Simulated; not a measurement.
**AlBH (quartet): one geometry, many settings at distance B1–Al2 = 1.785 Å**

Aim: run AlBH (quartet) at one geometry under a spread of methods and options, and see what each costs and gives.

Program: an electronic-structure code, Gaussian basis. Level of theory: the settings change from run to run. These are calculated values, not measurements.

16 further runs of the same task are left out: 1 for a known fault of the program, 10 that didn't finish, 5 set aside as unsound or not needed.

## (1) The system

The geometry derives from a PBE0/def2-TZVP stationary point (not a proven minimum). One bond is set to the value named and the two fragments are kept rigid.

3 atoms, charge 0, spin multiplicity 4.

Atoms are counted from 1 here; the program's logs count them from 0.

Bond lengths: B1–Al2 1.785 Å, Al2–H3 1.577 Å. Angles: B1–Al2–H3 180.0°.

As a file:

```
B     0.0000    0.0000    1.7157
Al    0.0000    0.0000   -0.0693
H     0.0000    0.0000   -1.6463
```

## (2) HF/6-31++G**

Contents of in.yaml:

```yaml
crystal:
  periodic: [false, false, false]
  atoms:
    - {symbol: B, position_ang: [0.000000, 0.000000, 1.715667]}
    - {symbol: Al, position_ang: [0.000000, 0.000000, -0.069333]}
    - {symbol: H, position_ang: [0.000000, 0.000000, -1.646333]}
basis:
  gaussian: {orbitals: "6-31++G**"}
magnetization: {spin_polarized: false, initial_magnetization: 3}
hamiltonian: {xc: hf}
output: {forces: true, orbitals: {seedname: orbitals}}
```

Started as:

```sh
$ dft run in.yaml --threads 1 --pin off --events-out ev --progress --plain --max-ram 2393MiB
```

What it wrote:

```text
Functional definition: HF
  name "HF"
  cite "Fock, Z. Phys. 61, 126 (1930) doi:10.1007/BF01340294"
  parent pbe
  exchange = exact_x
  correlation = 0
403 factors; integrals over basis functions are off by at most 1.1e-3 eV
mean field evaluation 1: about -7263.9362 eV, gradient 9.4e0 eV
mean field evaluation 2: about -7263.9671 eV, gradient 9.4e0 eV
mean field evaluation 4: about -7265.4864 eV, gradient 2.3e0 eV
mean field evaluation 8: about -7265.5725 eV, gradient 4.3e-1 eV
mean field evaluation 16: about -7265.5766 eV, gradient 2.1e-5 eV
mean field -7265.57655383 eV, -267.0050135686 hartree, gradient 2.1e-5 eV, S^2 3.750000; 0 other end points of the search recorded, 0 dependent functions left out
the calculation of the forces begins
reference -7265.57655383 eV, -267.0050135686 hartree; 11, 8 occupied and 37, 40 virtual orbitals, 403 factors
Total energy: -7265.57655383 eV, -267.0050135686 hartree
Atom 0 at     0.000000     0.000000     1.715667 Å, force    -0.000000    -0.000000     3.534221 eV/Å
Atom 1 at     0.000000     0.000000    -0.069333 Å, force     0.000000     0.000000    -3.652003 eV/Å
Atom 2 at     0.000000     0.000000    -1.646333 Å, force    -0.000000    -0.000000     0.117782 eV/Å
Dipole moment:    -0.000000    -0.000000    -0.531180 e Å
```

It took 0.6 s on 1 thread of Arm Neoverse N1, shared host.

## (3) NEVPT2(3,5)/6-31G

in.yaml, as its differences from that of step 2:

```diff
@@ -7,5 +7,4 @@
 basis:
-  gaussian: {orbitals: "6-31++G**"}
+  gaussian: {orbitals: 6-31G}
 magnetization: {spin_polarized: false, initial_magnetization: 3}
-hamiltonian: {xc: hf}
-output: {forces: true, orbitals: {seedname: orbitals}}
+correlation: {method: sc_nevpt2, electrons: all, active_space: {window: {electrons: 3, orbitals: 5}}}
```

Same command.

What it wrote:

```text
Functional definition: HF
  name "HF"
  cite "Fock, Z. Phys. 61, 126 (1930) doi:10.1007/BF01340294"
  parent pbe
  exchange = exact_x
  correlation = 0
296 factors; integrals over basis functions are off by at most 1.2e-4 eV
mean field evaluation 1: about -7263.3043 eV, gradient 7.6e0 eV
mean field evaluation 2: about -7263.3436 eV, gradient 7.7e0 eV
mean field evaluation 4: about -7264.8044 eV, gradient 1.5e0 eV
mean field evaluation 8: about -7264.8681 eV, gradient 2.5e-1 eV
mean field evaluation 16: about -7264.8697 eV, gradient 6.1e-6 eV
mean field -7264.86974891 eV, -266.9790389670 hartree, gradient 6.1e-6 eV, S^2 3.750000; 0 other end points of the search recorded, 0 dependent functions left out
reference -7264.86974891 eV, -266.9790389670 hartree; 11, 8 occupied and 13, 16 virtual orbitals, 296 factors
state -7265.11282212 eV, -266.9879717425 hartree
state -7265.11282212 eV, -266.9879717425 hartree; corrected -7266.57194802 eV, -267.0415936302 hartree
Total energy: -7266.57194802 eV, -267.0415936302 hartree
```

Run time: 0.84 s. Hardware: 1 thread of Arm Neoverse N1, shared host.

From the report: 4 determinants; active occupations 1.00, 0.98, 0.98, 0.02, 0.02.

## (4) MP2 on UHF/6-31G

Contents of in.yaml:

```yaml
crystal:
  periodic: [false, false, false]
  atoms:
    - {symbol: B, position_ang: [0.000000, 0.000000, 1.715667]}
    - {symbol: Al, position_ang: [0.000000, 0.000000, -0.069333]}
    - {symbol: H, position_ang: [0.000000, 0.000000, -1.646333]}
basis:
  gaussian: {orbitals: 6-31G, fitting: {mean_field: def2-universal-jkfit}}
magnetization: {spin_polarized: true, initial_magnetization: 3}
correlation: {method: mp2, electrons: outside_noble_gas}
output: {forces: true}
```

Same command.

What it wrote:

```text
Functional definition: HF
  name "HF"
  cite "Fock, Z. Phys. 61, 126 (1930) doi:10.1007/BF01340294"
  parent pbe
  exchange = exact_x
  correlation = 0
221 factors; integrals over basis functions are off by at most 8.5e-2 eV
mean field evaluation 1: about -7263.5933 eV, gradient 6.5e0 eV
mean field evaluation 2: about -7264.4650 eV, gradient 3.5e0 eV
mean field evaluation 4: about -7264.8809 eV, gradient 6.1e-1 eV
mean field evaluation 8: about -7264.8956 eV, gradient 1.8e-6 eV
mean field -7264.89560618 eV, -266.9799892039 hartree, gradient 1.8e-6 eV, S^2 3.753850; 0 other end points of the search recorded, 0 dependent functions left out
6 core orbitals not correlated: weight in the atoms' cores, before any rotation towards them, 1.000 or more for the frozen orbitals, at most 0.000 for the correlated occupied ones
reference -7264.89560618 eV, -266.9799892039 hartree; 5, 2 occupied and 13, 16 virtual orbitals, 221 factors
second order -1.47523409 eV of doubles, -0.00000000 eV of singles
the calculation of the forces begins
Total energy: -7266.37084027 eV, -267.0342030567 hartree
Atom 0 at     0.000000     0.000000     1.715667 Å, force    -0.000000    -0.000000     4.565958 eV/Å
Atom 1 at     0.000000     0.000000    -0.069333 Å, force     0.000000     0.000000    -4.307032 eV/Å
Atom 2 at     0.000000     0.000000    -1.646333 Å, force    -0.000000    -0.000000    -0.258926 eV/Å
Dipole moment:     0.000000    -0.000000    -0.355214 e Å
```

It took 0.24 s on 1 thread of Arm Neoverse N1, shared host.

From the report: ⟨S²⟩ of the determinant 3.754 (pure quartet: 3.75).

## (5) MP2 on UHF/cc-pVDZ

Contents of in.yaml:

```yaml
crystal:
  periodic: [false, false, false]
  atoms:
    - {symbol: B, position_ang: [0.000000, 0.000000, 1.715667]}
    - {symbol: Al, position_ang: [0.000000, 0.000000, -0.069333]}
    - {symbol: H, position_ang: [0.000000, 0.000000, -1.646333]}
basis:
  gaussian: {orbitals: cc-pVDZ}
magnetization: {spin_polarized: true, initial_magnetization: 3}
correlation: {method: mp2, electrons: valence}
scf: {lower_state_search: light}
```

Same command.

What it wrote:

```text
Functional definition: HF
  name "HF"
  cite "Fock, Z. Phys. 61, 126 (1930) doi:10.1007/BF01340294"
  parent pbe
  exchange = exact_x
  correlation = 0
357 factors; integrals over basis functions are off by at most 1.0e-3 eV
mean field evaluation 1: about -7264.6593 eV, gradient 7.1e0 eV
mean field evaluation 2: about -7264.7416 eV, gradient 7.1e0 eV
mean field evaluation 4: about -7265.9478 eV, gradient 1.6e0 eV
mean field evaluation 8: about -7266.0367 eV, gradient 3.3e-1 eV
mean field evaluation 16: about -7266.0410 eV, gradient 3.4e-6 eV
mean field -7266.04104820 eV, -267.0220834219 hartree, gradient 3.4e-6 eV, S^2 3.755123; 0 other end points of the search recorded, 0 dependent functions left out
6 core orbitals not correlated: weight in the atoms' cores, before any rotation towards them, 1.000 or more for the frozen orbitals, at most 0.000 for the correlated occupied ones
reference -7266.04104820 eV, -267.0220834219 hartree; 5, 2 occupied and 26, 29 virtual orbitals, 357 factors
second order -2.46875200 eV of doubles, -0.00000000 eV of singles
Total energy: -7268.50980020 eV, -267.1128083845 hartree
```

Wall time 0.36 s (1 thread of Arm Neoverse N1, shared host).

From the report: ⟨S²⟩ of the determinant 3.755 (pure quartet: 3.75).

## (6) BCCD/STO-3G

in.yaml, as its differences from that of step 5:

```diff
@@ -7,5 +7,7 @@
 basis:
-  gaussian: {orbitals: cc-pVDZ}
+  gaussian: {orbitals: STO-3G}
 magnetization: {spin_polarized: true, initial_magnetization: 3}
-correlation: {method: mp2, electrons: valence}
-scf: {lower_state_search: light}
+hamiltonian: {xc: {name: PBE0}}
+correlation: {method: bccd, electrons: outside_noble_gas}
+accuracy: high
+scf: {omitted_lower_state_checks: [cluster_reference]}
```

Same command.

What it wrote:

```text
Functional definition: PBE0
  name "PBE0"
  cite "Adamo & Barone, J. Chem. Phys. 110, 6158 (1999) doi:10.1063/1.478522"
  cite "Perdew, Burke & Ernzerhof, Phys. Rev. Lett. 77, 3865 (1996) doi:10.1103/PhysRevLett.77.3865"
  parent pbe
  parameter a = 0.25
  parameter kappa = 0.804
  parameter beta = 0.06672455060314922
  exchange = (1 - a)*pbe_x(kappa = kappa, mu = beta*pi^2/3) + a*exact_x
  correlation = pbe_c(beta = beta)
these checks for a lower state are left out or cut short: cluster_reference
245 factors; integrals over basis functions are off by at most 5.6e-9 eV
mean field evaluation 1: about -7187.2271 eV, gradient 1.6e1 eV
mean field evaluation 2: about -7187.2140 eV, gradient 1.6e1 eV
mean field evaluation 4: about -7189.7444 eV, gradient 2.0e0 eV
mean field evaluation 8: about -7189.8068 eV, gradient 4.9e-2 eV
mean field evaluation 16: about -7189.8068 eV, gradient 6.3e-7 eV
mean field -7189.80683201 eV, -264.2205276504 hartree, gradient 1.8e-8 eV, S^2 3.750470; 0 other end points of the search recorded, 0 dependent functions left out
6 core orbitals not correlated: weight in the atoms' cores, before any rotation towards them, 0.999 or more for the frozen orbitals, at most 0.000 for the correlated occupied ones
reference -7176.10843761 eV, -263.7171209410 hartree; 5, 2 occupied and 4, 7 virtual orbitals, 245 factors
second order -1.46579719 eV of doubles, -0.11604618 eV of singles
cycle   1  -1.84399621 eV  change   -2.7e-1 eV  update   6.7e-2
cycle   2  -1.97349117 eV  change   -1.3e-1 eV  update   2.2e-2
cycle   3  -2.02232864 eV  change   -4.9e-2 eV  update   1.0e-2
cycle   4  -2.02778909 eV  change   -5.5e-3 eV  update   3.8e-3
cycle   5  -2.02927224 eV  change   -1.5e-3 eV  update   1.4e-3
cycle   6  -2.02927946 eV  change   -7.2e-6 eV  update   4.9e-4
cycle   7  -2.02941162 eV  change   -1.3e-4 eV  update   2.0e-4
cycle   8  -2.02949855 eV  change   -8.7e-5 eV  update   5.4e-5
cycle   9  -2.02947481 eV  change    2.4e-5 eV  update   1.7e-5
cycle  10  -2.02947467 eV  change    1.4e-7 eV  update   5.3e-6
cycle  11  -2.02947496 eV  change   -2.9e-7 eV  update   2.4e-6
cycle  12  -2.02947584 eV  change   -8.8e-7 eV  update   1.1e-6
cycle  13  -2.02947513 eV  change    7.1e-7 eV  update   4.1e-7
cycle  14  -2.02947506 eV  change    6.8e-8 eV  update   1.5e-7
cycle  15  -2.02947526 eV  change   -2.0e-7 eV  update   6.6e-8
cycle  16  -2.02947524 eV  change    1.2e-8 eV  update   2.1e-8
cycle  17  -2.02947485 eV  change    4.0e-7 eV  update   9.6e-8
cycle  18  -2.02947475 eV  change    9.6e-8 eV  update   4.1e-8
cycle  19  -2.02947474 eV  change    9.3e-9 eV  update   1.5e-8
cycle  20  -2.02947475 eV  change   -1.1e-8 eV  update   6.1e-9
cycle  21  -2.02947475 eV  change    2.4e-9 eV  update   2.4e-9
cycle  22  -2.02947475 eV  change   3.9e-10 eV  update  8.5e-10
Total energy: -7178.13791236 eV, -263.7917027625 hartree
Checks for a lower state left out: cluster_reference
```

Run time: 2.2 s. Hardware: 1 thread of Arm Neoverse N1, shared host.

From the report: ⟨S²⟩ of the determinant 3.750 (pure quartet: 3.75); correlation -2.0295 eV; largest double amplitude 0.10.

## (7) CASSCF(7,8)/cc-pVDZ

Contents of in.yaml:

```yaml
crystal:
  periodic: [false, false, false]
  atoms:
    - {symbol: B, position_ang: [0.000000, 0.000000, 1.715667]}
    - {symbol: Al, position_ang: [0.000000, 0.000000, -0.069333]}
    - {symbol: H, position_ang: [0.000000, 0.000000, -1.646333]}
basis:
  gaussian: {orbitals: cc-pVDZ}
magnetization: {spin_polarized: false, initial_magnetization: 3}
correlation: {active_space: {window: {electrons: 7, orbitals: 8}}}
```

The command is unchanged.

What it wrote:

```text
Functional definition: HF
  name "HF"
  cite "Fock, Z. Phys. 61, 126 (1930) doi:10.1007/BF01340294"
  parent pbe
  exchange = exact_x
  correlation = 0
357 factors; integrals over basis functions are off by at most 1.0e-3 eV
mean field evaluation 1: about -7264.4967 eV, gradient 8.2e0 eV
mean field evaluation 2: about -7264.5601 eV, gradient 8.4e0 eV
mean field evaluation 4: about -7265.9416 eV, gradient 1.6e0 eV
mean field evaluation 8: about -7266.0047 eV, gradient 3.7e-1 eV
mean field evaluation 16: about -7266.0073 eV, gradient 1.8e-6 eV
mean field -7266.00729922 eV, -267.0208431697 hartree, gradient 1.8e-6 eV, S^2 3.750000; 0 other end points of the search recorded, 0 dependent functions left out
reference -7266.00729922 eV, -267.0208431697 hartree; 11, 8 occupied and 26, 29 virtual orbitals, 357 factors
state -7267.06282796 eV, -267.0596331355 hartree
Total energy: -7267.06282796 eV, -267.0596331355 hartree
```

Run time: 4.3 s. Hardware: 1 thread of Arm Neoverse N1, shared host.

From the report: 1,568 determinants; active occupations 2.00, 1.96, 0.99, 0.99, 0.99, 0.03, 0.03, 0.03.

## (8) The runs in one table

Where basis and cores are those of an earlier FCI/6-31G run (-7267.0135 eV), and the state is the same kind, the miss against it is given.

| level | correlated | functions | energy (eV) | from FCI (meV) | time |
| --- | --- | --- | --- | --- | --- |
| HF/6-31++G** |  | 48 | -7265.5766 |  | 0.6 s |
| NEVPT2(3,5)/6-31G | all | 24 | -7266.5719 |  | 0.84 s |
| MP2 on UHF/6-31G | outside noble gas | 24 | -7266.3708 | 642.7 | 0.24 s |
| MP2 on UHF/cc-pVDZ | valence | 37 | -7268.5098 |  | 0.36 s |
| BCCD/STO-3G (on PBE0 orbitals) | outside noble gas | 15 | -7178.1379 |  | 2.2 s |
| CASSCF(7,8)/cc-pVDZ |  | 37 | -7267.0628 |  | 4.3 s |

## (9) Summary of results

| quantity | value |
| --- | --- |
| runs | 6 |
| quickest | MP2 on UHF/6-31G, 0.24 s |
| slowest | CASSCF(7,8)/cc-pVDZ, 4.3 s |

What this shows: Total energies in different bases, with other cores or another treatment of relativity can't be set against each other. CASSCF(7,8)/cc-pVDZ took 18 times as long as MP2 on UHF/6-31G; the jobs differ in more than the method.
